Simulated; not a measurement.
According to PBEsol in a plane-wave PAW code, Sn in the diamond structure (Fd-3m) relaxes to a = 6.541 Å. Sn has 4 nearest neighbours from 2.83 Å (tetrahedral).

Electronic character: metallic (no gap). Gap from PBEsol with spin–orbit coupling: none (metallic).

The bulk modulus is 41.3 GPa. The relaxed-ion elastic constants in GPa are C11 = 61.7, C12 = 31.2, C44 = 26.7. The elastic constants imply a Debye temperature near 197 K. The highest mode at Γ lies at 22.4 meV.

Measured, for comparison: gap (eV) 0.00 [temperature not stated; as given in arXiv:1807.05623] against 0.00 (0.00 with spin–orbit coupling); a (Å) 6.477 [static lattice; 0 K; as given in Daniel Mejia-Rodriguez, S. B. Trickey, Physical review. B. (2018), arXiv:1807.09216] against 6.541; B₀ (GPa) 42.8 [static lattice; 0 K; as given in Daniel Mejia-Rodriguez, S. B. Trickey, Physical review. B. (2018), arXiv:1807.09216] against 41.3. The calculation is for a static lattice.

This is a known low-temperature phase of the composition, computed here at zero pressure and temperature. The PBEsol relaxation kept the symmetry of its start; of distortions, only those at the zone centre were tested. As this level gives no gap, shear constants depend on the k-mesh and smearing (Fermi–Dirac, 0.1 eV here). Scalar-relativistic: spin–orbit coupling is off unless named, which matters more the heavier the elements.

Potentials: the earlier of the program's two PAW sets. The files were generated under PBE; for other functionals the program regenerates the frozen cores, and for LDA and PBEsol the local potential too.
